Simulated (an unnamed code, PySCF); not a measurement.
## Cubic BN, cohesive energy

Reference value: 6.76 eV/atom (measured, static lattice: zero-point vibration energy added; as tabulated in Mejia-Rodriguez and Trickey (2018), arXiv:1807.09216).

Question: Which of these levels lies farthest from the reference?
A. LC-ωPBE (unnamed code)
B. CCSD (PySCF)
C. MP2 (PySCF)
D. r²SCAN-D4 (unnamed code)

Answer: C, MP2 (PySCF)

| level (code) | value (eV/atom) | cell (Å³/atom) | error (eV/atom) |
|---|---|---|---|
| r²SCAN-D4 (unnamed code) | 6.91 | 5.85 | +0.15 |
| LC-ωPBE (unnamed code) | 6.92 | 5.78 | +0.16 |
| MP2 (PySCF) | 7.25 ± 0.2 | 5.81 | +0.49 |
| CCSD (PySCF) | 6.73 ± 0.2 | 5.80 | -0.03 |

MP2 (+0.49 eV/atom) is farthest off, by more than the bars allow for. CCSD's value lies nearest (-0.03 eV/atom), but its bar of 0.2 eV/atom is too wide to rank it against r²SCAN-D4 and LC-ωPBE.

Free atoms are spin-polarised, in the lowest state found; at levels without +SOC their spin–orbit coupling is left out.  A ± on a computed value is a rough bar: the spread of its extrapolation, a floor set from checks against published values, or a statistical error. Each level is taken at its own relaxed cell. Cutoffs and k meshes differ between the levels. The unnamed code's density-functional and Hartree–Fock values are scalar-relativistic unless marked +SOC, with PAW data made under PBE.

Differences are worked out from the printed values.
